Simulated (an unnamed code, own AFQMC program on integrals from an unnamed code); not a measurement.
# AlSiH₂ (doublet): quantum Monte Carlo beside coupled cluster at scale of all distances = 2.408, cc-pVDZ

Aim: compute AlSiH₂ (doublet) with auxiliary-field quantum Monte Carlo on the same integrals as coupled cluster, and set the energies side by side.

Program: unnamed code, Gaussian basis, and an in-house AFQMC program on its integrals; all values are calculated. Level of theory: cc-pVDZ, frozen cores. These are calculated values, not measurements.

Plan: PBE (unrestricted); r2SCAN (unrestricted); PBE0 (unrestricted); B3LYP (unrestricted); wB97M-V (unrestricted); B2PLYP (unrestricted); CCSD(T) on UHF; Phaseless AFQMC, CISD trial on UHF; Phaseless AFQMC, single-determinant trial on UHF; CCSD(T) on ROHF; CCSDT(Q) on ROHF; Phaseless AFQMC, CISD trial on ROHF; Phaseless AFQMC, single-determinant trial on ROHF.

6 further runs of the same task are left out: 6 that didn't finish.

## Step 1: The geometry

The geometry derives from a PBE0/def2-TZVP stationary point (not a proven minimum). All distances are scaled together.

4 atoms, charge 0, spin multiplicity 2.

Atoms are counted from 1 here; the program's logs count them from 0.

No contacts short enough for the rule that draws bonds.

As a file:

```
Si   -0.1356    0.0000    2.7855
Al    0.0734    0.0000   -3.2526
H     0.9073   -2.8640    4.7261
H     0.9073    2.8640    4.7261
```

## Step 2: PBE (unrestricted)

in.yaml

```yaml
crystal:
  periodic: [false, false, false]
  atoms:
    - {symbol: Si, position_ang: [-0.135621, 0.000000, 2.785517]}
    - {symbol: Al, position_ang: [0.073379, 0.000000, -3.252591]}
    - {symbol: H, position_ang: [0.907346, -2.864044, 4.726119]}
    - {symbol: H, position_ang: [0.907346, 2.864044, 4.726119]}
basis:
  gaussian: {orbitals: cc-pVDZ}
magnetization: {spin_polarized: true, initial_magnetization: 1}
hamiltonian: {xc: {name: PBE}}
output: {orbitals: {seedname: orbitals}}
```

On the command line:

```sh
$ dft run in.yaml --threads 1 --pin off --events-out ev --progress --plain --max-ram 1382MiB
```

What it wrote:

```text
Functional definition: PBE
  name "PBE"
  cite "Perdew, Burke & Ernzerhof, Phys. Rev. Lett. 77, 3865 (1996) doi:10.1103/PhysRevLett.77.3865"
  parent pbe
  parameter kappa = 0.804
  parameter beta = 0.06672455060314922
  exchange = pbe_x(kappa = kappa, mu = beta*pi^2/3)
  correlation = pbe_c(beta = beta)
457 factors; integrals over basis functions are off by at most 3.0e-4 eV
mean field evaluation 1: about -14478.2523 eV, gradient 1.8e1 eV
mean field evaluation 2: about -14389.7243 eV, gradient 4.4e1 eV
mean field evaluation 4: about -14453.8224 eV, gradient 3.3e1 eV
mean field evaluation 8: about -14486.3289 eV, gradient 1.3e1 eV
mean field evaluation 16: about -14488.7560 eV, gradient 2.7e-2 eV
mean field evaluation 32: about -14488.7562 eV, gradient 1.7e-6 eV
mean field evaluation 64: about -14488.6547 eV, gradient 1.6e-3 eV
mean field evaluation 96: about -14488.6532 eV, gradient 7.1e-2 eV
mean field evaluation 128: about -14488.7562 eV, gradient 4.2e-3 eV
mean field evaluation 160: about -14488.7547 eV, gradient 1.0e-1 eV
mean field evaluation 192: about -14488.6998 eV, gradient 2.2e-1 eV
mean field evaluation 224: about -14485.6729 eV, gradient 9.9e0 eV
mean field evaluation 256: about -14488.7433 eV, gradient 2.3e-1 eV
mean field evaluation 288: about -14488.1683 eV, gradient 2.8e-1 eV
mean field evaluation 320: about -14488.6958 eV, gradient 7.4e-1 eV
mean field evaluation 352: about -14488.7443 eV, gradient 9.0e-2 eV
mean field -14488.75621394 eV, -532.4519700305 hartree, gradient 1.6e-6 eV, S^2 2.521058; 15 other end points of the search recorded, 0 dependent functions left out
reference -14488.75627170 eV, -532.4519721531 hartree; 15, 14 occupied and 31, 32 virtual orbitals, 457 factors
Total energy: -14488.75627170 eV, -532.4519721531 hartree
```

Run time: 29 s. Hardware: 1 thread of Intel Xeon at 2.50GHz (Skylake/Cascade Lake), shared host.

From the report: ⟨S²⟩ of the determinant 2.521 (pure doublet: 0.75). The determinant is far from a pure spin state, so its energy mixes those of several spin states (harmless only where they are near-degenerate, as at dissociation).

## Step 3: r2SCAN (unrestricted)

Changes to in.yaml since step 2:

```diff
@@ -10,3 +10,2 @@
 magnetization: {spin_polarized: true, initial_magnetization: 1}
-hamiltonian: {xc: {name: PBE}}
-output: {orbitals: {seedname: orbitals}}
+hamiltonian: {xc: {name: r2SCAN}}
```

Launched as before.

What it wrote (excerpt; [...] marks lines left out):

```text
Functional definition: r2SCAN
  name "r2SCAN"
  cite "Furness, Kaplan, Ning, Perdew & Sun, J. Phys. Chem. Lett. 11, 8208 (2020) doi:10.1021/acs.jpclett.0c02405"
  cite "Furness, Kaplan, Ning, Perdew & Sun, J. Phys. Chem. Lett. 11, 9248 (2020) doi:10.1021/acs.jpclett.0c03077"
  parent r2scan
[...]
457 factors; integrals over basis functions are off by at most 3.0e-4 eV
[...]
mean field -14494.94385067 eV, -532.6793614862 hartree, gradient 3.5e-6 eV, S^2 2.532146; 16 other end points of the search recorded, 0 dependent functions left out
reference -14494.94387093 eV, -532.6793622308 hartree; 15, 14 occupied and 31, 32 virtual orbitals, 457 factors
Total energy: -14494.94387093 eV, -532.6793622308 hartree
```

Wall time 62 s (1 thread of Intel Xeon at 2.50GHz (Skylake/Cascade Lake), shared host).

From the report: ⟨S²⟩ of the determinant 2.532 (pure doublet: 0.75). The determinant is far from a pure spin state, so its energy mixes those of several spin states (harmless only where they are near-degenerate, as at dissociation).

## Step 4: PBE0 (unrestricted)

Changes to in.yaml since step 3:

```diff
@@ -10,2 +10,3 @@
 magnetization: {spin_polarized: true, initial_magnetization: 1}
-hamiltonian: {xc: {name: r2SCAN}}
+hamiltonian: {xc: {name: PBE0}}
+output: {orbitals: {seedname: orbitals}}
```

Same command.

What it wrote (excerpt; [...] marks lines left out):

```text
Functional definition: PBE0
  name "PBE0"
  cite "Adamo & Barone, J. Chem. Phys. 110, 6158 (1999) doi:10.1063/1.478522"
  cite "Perdew, Burke & Ernzerhof, Phys. Rev. Lett. 77, 3865 (1996) doi:10.1103/PhysRevLett.77.3865"
  parent pbe
[...]
457 factors; integrals over basis functions are off by at most 3.0e-4 eV
[...]
mean field -14490.07000296 eV, -532.5002508865 hartree, gradient 7.5e-6 eV, S^2 2.667951; 16 other end points of the search recorded, 0 dependent functions left out
reference -14490.07004591 eV, -532.5002524650 hartree; 15, 14 occupied and 31, 32 virtual orbitals, 457 factors
Total energy: -14490.07004591 eV, -532.5002524650 hartree
```

Wall time 38 s (1 thread of Intel Xeon at 2.50GHz (Skylake/Cascade Lake), shared host).

From the report: ⟨S²⟩ of the determinant 2.668 (pure doublet: 0.75). The determinant is far from a pure spin state, so its energy mixes those of several spin states (harmless only where they are near-degenerate, as at dissociation).

## Step 5: B3LYP (unrestricted)

Changes to in.yaml since step 4:

```diff
@@ -10,3 +10,2 @@
 magnetization: {spin_polarized: true, initial_magnetization: 1}
-hamiltonian: {xc: {name: PBE0}}
-output: {orbitals: {seedname: orbitals}}
+hamiltonian: {xc: {name: B3LYP}}
```

Launched as before.

What it wrote (excerpt; [...] marks lines left out):

```text
Functional definition: B3LYP
  name "B3LYP"
  cite "Stephens, Devlin, Chabalowski & Frisch, J. Phys. Chem. 98, 11623 (1994) doi:10.1021/j100096a001"
  cite "Becke, Phys. Rev. A 38, 3098 (1988) doi:10.1103/PhysRevA.38.3098"
  cite "Lee, Yang & Parr, Phys. Rev. B 37, 785 (1988) doi:10.1103/PhysRevB.37.785"
  cite "Vosko, Wilk & Nusair, Can. J. Phys. 58, 1200 (1980) doi:10.1139/p80-159"
[...]
457 factors; integrals over basis functions are off by at most 3.0e-4 eV
[...]
mean field -14497.82249264 eV, -532.7851496273 hartree, gradient 5.4e-6 eV, S^2 2.527391; 14 other end points of the search recorded, 0 dependent functions left out
reference -14497.82284131 eV, -532.7851624408 hartree; 15, 14 occupied and 31, 32 virtual orbitals, 457 factors
Total energy: -14497.82284131 eV, -532.7851624408 hartree
```

Wall time 30 s (1 thread of Intel Xeon at 2.50GHz (Skylake/Cascade Lake), shared host).

From the report: ⟨S²⟩ of the determinant 2.527 (pure doublet: 0.75). The determinant is far from a pure spin state, so its energy mixes those of several spin states (harmless only where they are near-degenerate, as at dissociation).

## Step 6: wB97M-V (unrestricted)

Changes to in.yaml since step 5:

```diff
@@ -10,2 +10,3 @@
 magnetization: {spin_polarized: true, initial_magnetization: 1}
-hamiltonian: {xc: {name: B3LYP}}
+hamiltonian: {xc: {name: wB97M-V}}
+output: {orbitals: {seedname: orbitals}}
```

Launched as before.

What it wrote (excerpt; [...] marks lines left out):

```text
Functional definition: wB97M-V
  name "wB97M-V"
  cite "Mardirossian & Head-Gordon, J. Chem. Phys. 144, 214110 (2016) doi:10.1063/1.4952647"
  cite "Becke, J. Chem. Phys. 107, 8554 (1997) doi:10.1063/1.475007"
  cite "Vydrov & Van Voorhis, J. Chem. Phys. 133, 244103 (2010) doi:10.1063/1.3521275"
  # Of w^i u^j: cxij and so on, Table III.
[...]
  gx(w, u) = 1 - cx + cx01*u + cx10*w
  gss(w, u) = css00 + css04*u^4 + css10*w + css20*w^2 + css43*w^4*u^3
  gos(w, u) = cos00 + cos10*w + (cos20 + cos21*u)*w^2 + (cos60 + cos61*u)*w^6
[...]
      + integral(e_c_pw_mod_opposite_spin*gos(b97_w_opposite, b97_u_opposite)) + vv10(b, c)
457 factors; integrals over basis functions are off by at most 3.0e-4 eV
169 factors; integrals over basis functions are off by at most 8.4e-5 eV
[...]
mean field -14495.09051862 eV, -532.6847514339 hartree, gradient 6.6e-6 eV, S^2 2.641196; 13 other end points of the search recorded, 0 dependent functions left out
reference -14495.09057064 eV, -532.6847533458 hartree; 15, 14 occupied and 31, 32 virtual orbitals, 457 factors
Total energy: -14495.09057064 eV, -532.6847533458 hartree
```

It took 2.4 min on 1 thread of Intel Xeon at 2.50GHz (Skylake/Cascade Lake), shared host.

From the report: ⟨S²⟩ of the determinant 2.641 (pure doublet: 0.75). The determinant is far from a pure spin state, so its energy mixes those of several spin states (harmless only where they are near-degenerate, as at dissociation).

## Step 7: B2PLYP (unrestricted)

Changes to in.yaml since step 6:

```diff
@@ -10,3 +10,3 @@
 magnetization: {spin_polarized: true, initial_magnetization: 1}
-hamiltonian: {xc: {name: wB97M-V}}
-output: {orbitals: {seedname: orbitals}}
+hamiltonian: {xc: {name: B2PLYP}}
+correlation: {electrons: outside_noble_gas}
```

Same command.

What it wrote (excerpt; [...] marks lines left out):

```text
Functional definition: B2PLYP
  name "B2PLYP"
  cite "Grimme, J. Chem. Phys. 124, 034108 (2006) doi:10.1063/1.2148954"
  cite "Becke, Phys. Rev. A 38, 3098 (1988) doi:10.1103/PhysRevA.38.3098"
  cite "Lee, Yang & Parr, Phys. Rev. B 37, 785 (1988) doi:10.1103/PhysRevB.37.785"
[...]
457 factors; integrals over basis functions are off by at most 3.0e-4 eV
[...]
mean field -14489.15460045 eV, -532.4666104650 hartree, gradient 1.5e-8 eV, S^2 2.674191; 13 other end points of the search recorded, 0 dependent functions left out
10 core orbitals not correlated: weight in the atoms' cores, before any rotation towards them, 1.000 or more for the frozen orbitals, at most 0.000 for the correlated occupied ones
reference -14489.15482098 eV, -532.4666185693 hartree; 5, 4 occupied and 31, 32 virtual orbitals, 457 factors
second order -2.75285802 eV of doubles, -0.00000000 eV of singles
Total energy: -14489.89809265 eV, -532.4939332992 hartree
```

It took 44 s on 1 thread of Intel Xeon at 2.50GHz (Skylake/Cascade Lake), shared host.

From the report: ⟨S²⟩ of the determinant 2.674 (pure doublet: 0.75). The determinant is far from a pure spin state, so its energy mixes those of several spin states (harmless only where they are near-degenerate, as at dissociation).

## Step 8: CCSD(T) on UHF

Changes to in.yaml since step 7:

```diff
@@ -10,3 +10,2 @@
 magnetization: {spin_polarized: true, initial_magnetization: 1}
-hamiltonian: {xc: {name: B2PLYP}}
-correlation: {electrons: outside_noble_gas}
+correlation: {method: ccsd_t, electrons: outside_noble_gas, hamiltonian_folder: ham}
```

Launched as before.

What it wrote (excerpt; [...] marks lines left out):

```text
Functional definition: HF
  name "HF"
  cite "Fock, Z. Phys. 61, 126 (1930) doi:10.1007/BF01340294"
  parent pbe
[...]
457 factors; integrals over basis functions are off by at most 3.0e-4 eV
[...]
mean field -14468.94162000 eV, -531.7237971341 hartree, gradient 8.3e-9 eV, S^2 2.739955; 26 other end points of the search recorded, 0 dependent functions left out
determinant -14468.94162000 eV, -531.7237971341 hartree, with singles and doubles -14471.99134760 eV, -531.8358725564 hartree
determinant -14468.94101812 eV, -531.7237750154 hartree, with singles and doubles -14471.99130018 eV, -531.8358708135 hartree
determinant -14468.93062205 eV, -531.7233929671 hartree, with singles and doubles -14471.98143401 eV, -531.8355082385 hartree
determinant -14468.92751306 eV, -531.7232787136 hartree, with singles and doubles -14471.96872535 eV, -531.8350412039 hartree
[...]
determinant -14468.89218509 eV, -531.7219804345 hartree, with singles and doubles -14471.93761815 eV, -531.8338980352 hartree
determinant -14468.60232911 eV, -531.7113284238 hartree, with singles and doubles -14471.65370430 eV, -531.8234643938 hartree
determinant -14468.59302139 eV, -531.7109863715 hartree, with singles and doubles -14471.63678896 eV, -531.8228427665 hartree
10 core orbitals not correlated: weight in the atoms' cores, before any rotation towards them, 1.000 or more for the frozen orbitals, at most 0.000 for the correlated occupied ones
reference -14468.94101812 eV, -531.7237750155 hartree; 5, 4 occupied and 31, 32 virtual orbitals, 457 factors
second order -2.07514846 eV of doubles, -0.00000000 eV of singles
cycle   1  -3.05527305 eV  change   -5.1e-7 eV  update   9.4e-6
perturbative correction -0.05049622 eV, -0.0018557018 hartree
WARN: the results are in doubt because among natural orbitals the method converges to other amplitudes
Total energy: -14472.04678739 eV, -531.8379099309 hartree
In doubt: among natural orbitals the method converges to other amplitudes
```

Run time: 1.8 min. Hardware: 1 thread of Intel Xeon at 2.50GHz (Skylake/Cascade Lake), shared host.

From the report: ⟨S²⟩ of the determinant 2.737 (pure doublet: 0.75); correlation -3.1058 eV; T1 0.026; largest double amplitude 0.11. The determinant is far from a pure spin state, so its energy mixes those of several spin states (harmless only where they are near-degenerate, as at dissociation). Mind the lines of doubt at the end of the log.

This run also writes the integrals to the folder ham.

## Step 9: Phaseless AFQMC, CISD trial on UHF

It reads the integrals that the CCSD(T) run on this determinant wrote.

On the command line:

```sh
$ afqmc ham --method phaseless --trial cisd --walkers 60 --populations 1 --least-time 40 --time-step 0.005 --steps-per-block 50 --equilibration-blocks 40 --max-blocks 300 --target-error 0.00072 --factor-cut 1e-05 --start spin_pure --seed 6079 --release-times 0.24,0.51,0.99,1.62,2.4 --release-step 0.03 --release-every 4 --taylor-order 6
```

What it wrote:

```text
orbitals 36  electrons 5 4  factors 189 of 457
reference energy -531.72377502 Eh
CCSD correlation -0.11227978 Eh in 99 cycles, weight of the determinant in the CISD state 0.8653
energy of the start -531.825219 Eh
 block  time / (1/Eh)  mean weight  energy / Eh
     1     0.250  1.0003  -531.827153
     2     0.500  0.9996  -531.829292
     3     0.750  1.0021  -531.831771
     4     1.000  1.0003  -531.833893
     5     1.250  1.0001  -531.834274
     6     1.500  0.9994  -531.835333
     7     1.750  0.9989  -531.835502
     8     2.000  1.0008  -531.838471
     9     2.250  0.9986  -531.839345
    10     2.500  0.9997  -531.840086
    11     2.750  0.9998  -531.839616
    16     4.000  0.9991  -531.841527
    21     5.250  1.0013  -531.845424
    26     6.500  0.9998  -531.842586
    31     7.750  0.9992  -531.837967
    36     9.000  1.0002  -531.836438
    41    10.250  0.9998  -531.840466
    46    11.500  0.9990  -531.840889
    51    12.750  1.0008  -531.837860
    56    14.000  0.9990  -531.841902
    61    15.250  0.9985  -531.838012
    66    16.500  1.0017  -531.839108
    71    17.750  1.0004  -531.838281
    76    19.000  0.9993  -531.841068
    81    20.250  0.9998  -531.842592
    86    21.500  1.0005  -531.847947
    91    22.750  0.9986  -531.842908
    96    24.000  0.9990  -531.841629
   101    25.250  1.0006  -531.835821
   106    26.500  1.0001  -531.839806
   111    27.750  1.0006  -531.837034
   116    29.000  0.9994  -531.840254
   121    30.250  1.0004  -531.850107
   126    31.500  1.0001  -531.844247
   131    32.750  1.0004  -531.842285
   136    34.000  0.9996  -531.842052
   141    35.250  1.0000  -531.839650
   146    36.500  0.9995  -531.838602
   151    37.750  0.9941  -531.839400
   156    39.000  0.9988  -531.839500
   161    40.250  1.0004  -531.839706
   166    41.500  1.0014  -531.840335
   171    42.750  0.9991  -531.843996
   176    44.000  1.0012  -531.843207
   181    45.250  0.9997  -531.839321
   186    46.500  1.0018  -531.841220
   191    47.750  1.0012  -531.840286
   196    49.000  1.0013  -531.837053
blocks merged  error / Eh  count
     1  0.000242  160
     2  0.000317  80
     4  0.000423  40
     8  0.000535  20
    16  0.000638  10
released: time / (1/Eh)  energy / Eh  error  mean overlap
  0.24  -531.840734  0.000479  0.9981
  0.51  -531.840697  0.000487  0.9869
  0.99  -531.841607  0.000678  0.9626
  1.62  -531.842175  0.000524  0.9712
  2.40  -531.841842  0.000698  0.9731
energy -531.840538 +/- 0.000535 Eh
```

Energy -14472.1183 ± 0.0146 eV. The run doesn't count as converged. Caveats: constraint bias not in the error; error not settled; other amplitudes.

## Step 10: Phaseless AFQMC, single-determinant trial on UHF

It reads the integrals that the CCSD(T) run on this determinant wrote.

On the command line:

```sh
$ afqmc ham --method phaseless --trial hf --walkers 120 --populations 1 --least-time 40 --time-step 0.005 --steps-per-block 20 --equilibration-blocks 160 --max-blocks 600 --target-error 0.00216 --factor-cut 1e-05 --start spin_pure --seed 2796 --taylor-order 6
```

What it wrote:

```text
orbitals 36  electrons 5 4  factors 189 of 457
reference energy -531.72377502 Eh
CCSD correlation -0.11227978 Eh in 99 cycles, weight of the determinant in the CISD state 0.8653
energy of the start -531.727565 Eh
 block  time / (1/Eh)  mean weight  energy / Eh
     1     0.100  0.9998  -531.738972
     2     0.200  1.0009  -531.749931
     3     0.300  1.0001  -531.758560
     4     0.400  1.0005  -531.766060
     5     0.500  0.9999  -531.774112
     6     0.600  1.0006  -531.781665
     7     0.700  1.0000  -531.785303
     8     0.800  1.0009  -531.789836
     9     0.900  1.0009  -531.795561
    10     1.000  0.9991  -531.799494
    15     1.500  0.9984  -531.810355
    29     2.900  1.0000  -531.834345
    43     4.300  1.0012  -531.826643
    57     5.700  1.0000  -531.827464
    71     7.100  0.9997  -531.851047
    85     8.500  1.0008  -531.837796
    99     9.900  1.0013  -531.833085
   113    11.300  0.9999  -531.835010
   127    12.700  1.0017  -531.840547
   141    14.100  0.9987  -531.838764
   155    15.500  0.9999  -531.837756
   169    16.900  1.0009  -531.834319
   183    18.300  0.9998  -531.846568
   197    19.700  1.0002  -531.830510
   211    21.100  1.0026  -531.827733
   225    22.500  1.0008  -531.847775
   239    23.900  1.0001  -531.836294
   253    25.300  1.0022  -531.835726
   267    26.700  0.9980  -531.829001
   281    28.100  1.0013  -531.826433
   295    29.500  1.0010  -531.824487
   309    30.900  0.9976  -531.833806
   323    32.300  1.0000  -531.854354
   337    33.700  1.0001  -531.843340
   351    35.100  1.0005  -531.851527
   365    36.500  1.0010  -531.877919
   379    37.900  1.0001  -531.851424
   393    39.300  0.9994  -531.830687
   407    40.700  1.0002  -531.828514
   421    42.100  0.9988  -531.824680
   435    43.500  1.0029  -531.842699
   449    44.900  1.0010  -531.841407
   463    46.300  0.9999  -531.850469
   477    47.700  1.0017  -531.853349
   491    49.100  1.0018  -531.835208
   505    50.500  0.9991  -531.841140
   519    51.900  0.9996  -531.832257
   533    53.300  1.0011  -531.847002
   547    54.700  1.0024  -531.848215
blocks merged  error / Eh  count
     1  0.000597  400
     2  0.000817  200
     4  0.001110  100
     8  0.001483  50
    16  0.001839  25
    32  0.002317  12
energy -531.839534 +/- 0.001839 Eh
```

Energy -14472.0910 ± 0.0500 eV. Caveats: constraint bias not in the error; other amplitudes. The error still grows with block length (0.0403 to 0.0630 eV), so the bar may be too small.

(Part 1 of 2 ends here.)
